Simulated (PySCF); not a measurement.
# Nitroaniline (C₆H₆N₂O₂): NMR shifts and electronic excitations in gas and solvents, part 2 of 2

PySCF 2.14.0. Atoms count from 0. Earlier steps stand in the parts before.

### Step 5. TDDFT and polarisability: wB97X-D/def2-SVPD

Job settings and geometry (Å):

```
{"job": {"kind": "uv", "xc": "wB97X-D", "basis": "def2-SVPD", "dynamic": true, "nstates": 6, "ntriplets": 0}, "charge": 0, "multiplicity": 1}
N     -2.793943     0.102365    -0.053487
C     -1.433918     0.052747    -0.032640
C     -0.752712    -1.174499    -0.185750
C      0.628651    -1.228038    -0.139161
C      1.356228    -0.055906     0.061426
N      2.807754    -0.112128     0.108536
O      3.406507     0.928079     0.291353
O      3.335457    -1.195946    -0.037021
C      0.709790     1.169848     0.215495
C     -0.671534     1.223933     0.168534
H     -3.264117     0.993718    -0.098310
H     -3.320655    -0.705786    -0.348476
H     -1.326366    -2.091644    -0.340519
H      1.167615    -2.168350    -0.256664
H      1.310799     2.066291     0.369393
H     -1.181592     2.182752     0.289662
```

Method: TDDFT wB97X-D/def2-SVPD, vertical, gas phase, core orbitals frozen in the response.

Log:

```text
coarse grid: 14536 points
cycle   1  E = -491.2543630407  dE =  2.516e+00  |g| = 1.191e+00  |ddm| = 1.428e+01
cycle   2  E = -491.0472703563  dE =  2.071e-01  |g| = 1.712e+00  |ddm| = 5.340e+00
cycle   3  E = -491.5324248719  dE = -4.852e-01  |g| = 7.991e-02  |ddm| = 3.533e+00
cycle   4  E = -491.5336001012  dE = -1.175e-03  |g| = 5.947e-02  |ddm| = 5.066e-01
cycle   5  E = -491.5345549180  dE = -9.548e-04  |g| = 1.445e-02  |ddm| = 2.092e-01
cycle   6  E = -491.5346356632  dE = -8.075e-05  |g| = 4.725e-03  |ddm| = 8.092e-02
cycle   7  E = -491.5346497557  dE = -1.409e-05  |g| = 2.149e-03  |ddm| = 2.396e-02
cycle   8  E = -491.5346523219  dE = -2.566e-06  |g| = 1.467e-03  |ddm| = 1.072e-02
final grid: 143880 points
cycle   9  E = -491.6140248329  dE = -8.414e-05  |g| = 5.793e-03  |ddm| = 3.439e-01
cycle  10  E = -491.6140240041  dE =  8.288e-07  |g| = 6.906e-03  |ddm| = 4.267e-02
cycle  11  E = -491.6140326981  dE = -8.694e-06  |g| = 1.414e-03  |ddm| = 1.332e-02
cycle  12  E = -491.6140330599  dE = -3.618e-07  |g| = 6.382e-04  |ddm| = 4.146e-03
cycle  13  E = -491.6140331766  dE = -1.167e-07  |g| = 2.052e-04  |ddm| = 2.693e-03
cycle  14  E = -491.6140331904  dE = -1.377e-08  |g| = 5.864e-05  |ddm| = 6.891e-04
cycle  15  E = -491.6140331939  dE = -3.569e-09  |g| = 4.325e-05  |ddm| = 4.725e-04
cycle  16  E = -491.6140331947  dE = -7.852e-10  |g| = 1.055e-05  |ddm| = 1.951e-04
converged SCF energy = -491.6140331947

Static polarisability (au): isotropic 100.956, principal 53.725 99.999 149.145

Singlet excitations
state   eV       nm        f      main configurations
  1   4.1239    300.6   0.00007   H-2->L 0.92
  2   4.4346    279.6   0.39025   H->L 0.94
  3   4.6536    266.4   0.00045   H-4->L 0.92
  4   4.8140    257.5   0.00518   H->L+1 0.63, H-1->L 0.33
  5   5.5943    221.6   0.07699   H-1->L 0.66, H->L+1 0.32
  6   6.2469    198.5   0.00066   H->L+2 0.92
```

It took 73 s on 1 thread of Arm Neoverse V1, shared host; peak memory 1.2 GiB.

Frontier orbitals and where they lie:

```
orbital      eV                        atoms
 HOMO−3  -10.81    O7 42 %, O6 42 %, N5 13 %
 HOMO−2  -10.34     O7 44 %, O6 44 %, N5 5 %
 HOMO−1   -9.79    C9 20 %, C2 20 %, C8 20 %
   HOMO   -8.43    N0 26 %, C4 17 %, C1 12 %
   LUMO   -0.45    N5 25 %, O6 19 %, O7 19 %
 LUMO+1    0.93    C8 19 %, C3 19 %, C9 18 %
 LUMO+2    1.95  H10 17 %, H11 17 %, N0 16 %
```

With each of the 6 states as a Gaussian band of 0.4 eV half-width at 1/e, the curve within the window shown has maxima at 279 nm (ε 16,000), 221 nm (ε 3,100) L/(mol cm). Beyond the last state computed it falls off for lack of states. The curve at chosen wavelengths:

(nm, ε (L/mol/cm)): (189, 26), (195, 116), (202, 556), (208, 1429), (215, 2651), (221, 3126), (228, 2681), (234, 1963), (241, 1682), (247, 2515), (254, 5068), (260, 8361), (267, 12432), (273, 14981), (280, 15881), (286, 14805), (293, 12074), (299, 9251), (306, 6182), (312, 4083), (319, 2347), (325, 1387), (332, 712), (338, 387), (345, 183), (351, 94)

Further results of this job:

```
           property  computed
  dipole moment (D)      7.32
polarisability (Å³)     14.96
 HOMO–LUMO gap (eV)      7.97
      −ε(HOMO) (eV)      8.43
C6 with itself (au)      3603
```

Measured excitation energies, for comparison:

| state | eV | kind |
| --- | --- | --- |
| 1A_1(sCT, pi->pi*) | 3.59 | absorption maximum |

Sources: solution, benzene; Loos, Jacquemin, substituted benzenes, arXiv:2401.13809 (2024).

### Step 6. TDDFT and polarisability: wB97X-D/def2-SVPD in chloroform

Settings changed since step 5:

```diff
@@ -1,2 +1,2 @@
-{"job": {"kind": "uv", "xc": "wB97X-D", "basis": "def2-SVPD", "dynamic": true, "nstates": 6, "ntriplets": 0}, "charge": 0, "multiplicity": 1}
+{"job": {"kind": "uv", "xc": "wB97X-D", "basis": "def2-SVPD", "solvent": "chloroform", "nstates": 6, "ntriplets": 0}, "charge": 0, "multiplicity": 1}
 N     -2.793943     0.102365    -0.053487
```

Level: TDDFT wB97X-D/def2-SVPD, vertical, IEF-PCM chloroform (non-equilibrium linear response), core orbitals frozen in the response.

Log:

```text
coarse grid: 14536 points
cycle   1  E = -491.2809509020  dE =  2.490e+00  |g| = 1.173e+00  |ddm| = 1.436e+01
cycle   2  E = -491.0987366077  dE =  1.822e-01  |g| = 1.643e+00  |ddm| = 4.774e+00
cycle   3  E = -491.5459019889  dE = -4.472e-01  |g| = 6.534e-02  |ddm| = 3.059e+00
cycle   4  E = -491.5468628940  dE = -9.609e-04  |g| = 4.488e-02  |ddm| = 4.072e-01
cycle   5  E = -491.5474070400  dE = -5.441e-04  |g| = 1.162e-02  |ddm| = 1.751e-01
cycle   6  E = -491.5474668156  dE = -5.978e-05  |g| = 3.755e-03  |ddm| = 6.751e-02
cycle   7  E = -491.5474779694  dE = -1.115e-05  |g| = 1.706e-03  |ddm| = 2.296e-02
cycle   8  E = -491.5474806353  dE = -2.666e-06  |g| = 9.215e-04  |ddm| = 1.145e-02
final grid: 143880 points
cycle   9  E = -491.6267182704  dE = -8.686e-05  |g| = 5.416e-03  |ddm| = 3.748e-01
cycle  10  E = -491.6267198286  dE = -1.558e-06  |g| = 5.689e-03  |ddm| = 5.026e-02
cycle  11  E = -491.6267259276  dE = -6.099e-06  |g| = 8.427e-04  |ddm| = 1.169e-02
cycle  12  E = -491.6267261063  dE = -1.787e-07  |g| = 6.986e-04  |ddm| = 4.998e-03
cycle  13  E = -491.6267262399  dE = -1.336e-07  |g| = 1.916e-04  |ddm| = 2.362e-03
cycle  14  E = -491.6267262573  dE = -1.744e-08  |g| = 7.501e-05  |ddm| = 7.672e-04
cycle  15  E = -491.6267262642  dE = -6.925e-09  |g| = 4.742e-05  |ddm| = 6.375e-04
cycle  16  E = -491.6267262653  dE = -1.024e-09  |g| = 1.154e-05  |ddm| = 1.970e-04
cycle  17  E = -491.6267262654  dE = -1.011e-10  |g| = 4.638e-06  |ddm| = 9.368e-05
converged SCF energy = -491.6267262654

Static polarisability (au): isotropic 134.733, principal 66.627 129.920 207.653

Singlet excitations
state   eV       nm        f      main configurations
  1   4.0122    309.0   0.51670   H->L 0.95
  2   4.2420    292.3   0.00020   H-2->L 0.93
  3   4.7102    263.2   0.00219   H->L+1 0.50, H-1->L 0.47
  4   4.7570    260.6   0.00055   H-3->L 0.94
  5   5.2857    234.6   0.10513   H-1->L 0.52, H->L+1 0.46
  6   6.2266    199.1   0.00041   H->L+2 0.73, H-1->L+1 0.16
```

Run time: 60 s. Hardware: 1 thread of Arm Neoverse V1, shared host; peak memory 1.2 GiB.

Key values: HOMO -8.20 eV, LUMO -0.62 eV; lowest singlet 4.01 eV.

### Step 7. Excited states and response: wB97X-D/def2-SVPD in dimethylsulfoxide

Settings changed since step 6:

```diff
@@ -1,2 +1,2 @@
-{"job": {"kind": "uv", "xc": "wB97X-D", "basis": "def2-SVPD", "solvent": "chloroform", "nstates": 6, "ntriplets": 0}, "charge": 0, "multiplicity": 1}
+{"job": {"kind": "uv", "xc": "wB97X-D", "basis": "def2-SVPD", "solvent": "dimethylsulfoxide", "nstates": 6, "ntriplets": 0}, "charge": 0, "multiplicity": 1}
 N     -2.793943     0.102365    -0.053487
```

With the program's defaults for keys left out, this is: TDDFT wB97X-D/def2-SVPD, vertical, IEF-PCM dimethylsulfoxide (non-equilibrium linear response), core orbitals frozen in the response.

Log:

```text
coarse grid: 14536 points
cycle   1  E = -491.2897347285  dE =  2.481e+00  |g| = 1.167e+00  |ddm| = 1.438e+01
cycle   2  E = -491.1170814727  dE =  1.727e-01  |g| = 1.619e+00  |ddm| = 4.659e+00
cycle   3  E = -491.5512869930  dE = -4.342e-01  |g| = 6.070e-02  |ddm| = 2.946e+00
cycle   4  E = -491.5521779083  dE = -8.909e-04  |g| = 4.058e-02  |ddm| = 4.115e-01
cycle   5  E = -491.5526148155  dE = -4.369e-04  |g| = 1.071e-02  |ddm| = 1.713e-01
cycle   6  E = -491.5526656506  dE = -5.084e-05  |g| = 3.439e-03  |ddm| = 6.821e-02
cycle   7  E = -491.5526749225  dE = -9.272e-06  |g| = 1.598e-03  |ddm| = 2.396e-02
final grid: 143880 points
cycle   8  E = -491.6318493092  dE = -8.974e-05  |g| = 6.171e-03  |ddm| = 3.899e-01
cycle   9  E = -491.6318516483  dE = -2.339e-06  |g| = 6.516e-03  |ddm| = 5.507e-02
cycle  10  E = -491.6318597793  dE = -8.131e-06  |g| = 9.135e-04  |ddm| = 1.297e-02
cycle  11  E = -491.6318601360  dE = -3.567e-07  |g| = 7.804e-04  |ddm| = 5.791e-03
cycle  12  E = -491.6318603696  dE = -2.336e-07  |g| = 2.453e-04  |ddm| = 3.121e-03
cycle  13  E = -491.6318604119  dE = -4.231e-08  |g| = 1.058e-04  |ddm| = 1.179e-03
cycle  14  E = -491.6318604284  dE = -1.650e-08  |g| = 5.864e-05  |ddm| = 1.093e-03
cycle  15  E = -491.6318604298  dE = -1.363e-09  |g| = 1.439e-05  |ddm| = 2.305e-04
cycle  16  E = -491.6318604299  dE = -1.220e-10  |g| = 5.277e-06  |ddm| = 1.091e-04
converged SCF energy = -491.6318604299

Static polarisability (au): isotropic 152.733, principal 75.451 144.698 238.049

Singlet excitations
state   eV       nm        f      main configurations
  1   3.8899    318.7   0.53108   H->L 0.95
  2   4.2896    289.0   0.00007   H-2->L 0.94
  3   4.6621    265.9   0.00059   H-1->L 0.55, H->L+1 0.42
  4   4.8014    258.2   0.00057   H-3->L 0.94
  5   5.1976    238.5   0.10158   H->L+1 0.54, H-1->L 0.44
  6   6.1882    200.4   0.00267   H->L+2 0.74, H-1->L+1 0.14, H-5->L 0.08
```

Wall time 59 s (1 thread of Arm Neoverse V1, shared host); peak memory 1.3 GiB.

In short: HOMO -8.14 eV, LUMO -0.71 eV; lowest singlet 3.89 eV.

### Step 8. Run by run: NMR shifts

Shifts (ppm) of some atoms, chosen among heavy atoms and hydrogens apart, means over like atoms, with basis size and wall time:

| run | C1 | C2 | H12 | H10 | N5 | N0 | O6 | functions | time |
| --- | --- | --- | --- | --- | --- | --- | --- | --- | --- |
| PBE0/pcSseg-1 in chloroform | 158.1 | 116.0 | 6.69 | 4.42 | 396.8 | 92.8 | 579.6 | 200 | 34 s |
| PBE0/pcSseg-1 in dimethylsulfoxide | 159.4 | 116.9 | 6.81 | 4.71 | 398.1 | 97.1 | 570.8 | 200 | 27 s |

The continuum's effect on the ground state:

```
          solvent      ε  polarisation energy (Eh)  μ (D)
       chloroform   4.71                   -0.0151   9.26
dimethylsulfoxide  46.83                   -0.0224  10.03
```

### Step 9. Side by side: electronic excitations

Excitations and ground-state properties, with basis size and wall time:

```
                                   run  lowest singlet (eV)  brightest (eV)      f  gap (eV)  α (Å³)  μ (D)  functions  time
                     wB97X-D/def2-SVPD                 4.12            4.43  0.390      7.97   14.96   7.32        254  73 s
       wB97X-D/def2-SVPD in chloroform                 4.01            4.01  0.517      7.58   19.97   9.23        254  60 s
wB97X-D/def2-SVPD in dimethylsulfoxide                 3.89            3.89  0.531      7.43   22.63  10.05        254  59 s
```

The continuum's effect on the ground state:

```
          solvent      ε  polarisation energy (Eh)  μ (D)
       chloroform   4.71                   -0.0149   9.23
dimethylsulfoxide  46.83                   -0.0223  10.05
```

### Step 10. What came out

The summary covers parts 1 to 2.

| quantity | value |
| --- | --- |
| point group | Cs |
| rotational constants (main isotopes) | 3.96, 0.83, 0.68 GHz |
| 13C shifts against TMS (PBE0/pcSseg-1, chloroform, means over atoms taken as alike) | 158.1, 143.1, 133.8, 116.0 ppm |
| 1H shifts against TMS (PBE0/pcSseg-1, chloroform, means over atoms taken as alike) | 8.33, 6.69, 4.42 ppm |
| 15N shifts against NH3 (PBE0/pcSseg-1, chloroform) | 396.8, 92.8 ppm |
| 17O shifts against H2O (PBE0/pcSseg-1, chloroform, means over atoms taken as alike) | 579.6 ppm |
| lowest singlet (wB97X-D/def2-SVPD) | 4.12 eV (301 nm), f = 0.000 |
| brightest single state of those computed | state 2, 4.43 eV, f = 0.390 |
| range of the shift of O6 | 570.8 to 579.6 ppm |
| range of the lowest singlet | 3.89 to 4.12 eV |

What this shows: Relaxing lowered the energy by 0.206 eV in 17 steps; the close pair that moved most is C2–C3, from 1.426 to 1.383 Å. At PBE0/pcSseg-1: The widest tensor belongs to O6, O7: span 757 ppm, with a paramagnetic part of -637 ppm. NICS(1)zz of -21 ppm above the planar ring from C1 marks a diatropic (aromatic) ring current. The lowest computed singlet (4.12 eV, vertical) stands against 3.59 eV for the lowest singlet in the measured list; the two are paired by order alone, not by symmetry. The first singlet state (HOMO−2→LUMO 0.92) lies at 4.12 eV and is dark; of the 6 states computed, the strongest absorption comes from state 2 at 4.43 eV. In ppm, O6 (with its like atoms) moves most: its shift spreads over 8.8 ppm, from 570.8 (PBE0/pcSseg-1 in dimethylsulfoxide) to 579.6 (PBE0/pcSseg-1 in chloroform). The continuum holds electrostatics alone: no hydrogen bonds to the solvent, and the gas-phase geometry is kept. The lowest singlet runs from 3.89 eV (wB97X-D/def2-SVPD in dimethylsulfoxide) to 4.12 eV (wB97X-D/def2-SVPD), while the orbital gap spans 7.43 to 7.97 eV. The lowest state need not be the same one in every run.
